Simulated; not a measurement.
CdS (zinc blende): measured values beside static-lattice DFT from the program (plane waves, PAW), each functional on its own relaxed cell.

Basis and source of the measured values:
- a, V: room temperature; as given in arXiv:1206.3780
- gap: 0 K or low temperature; 4 K; as given in arXiv:1206.3780

```tsv
quantity	measured	LDA	PBE	r²SCAN
a (Å)	5.832	5.757	5.927	5.878
V (Å³/atom)	24.80	23.84	26.02	25.38
gap (eV)	2.48	0.95	1.04	1.54
gap with spin–orbit coupling (eV)	2.48	–	1.02	1.53
```

Where the basis is not the static lattice, differences also hold thermal and zero-point effects, which the calculations leave out.

All cells were relaxed under the symmetry of their starts (and spin orders); stability against distortions was not tested throughout. Scalar-relativistic: spin–orbit coupling is off unless named, which matters more the heavier the elements.

Potentials: the later of the program's two PAW sets.

The program is a plane-wave DFT code.
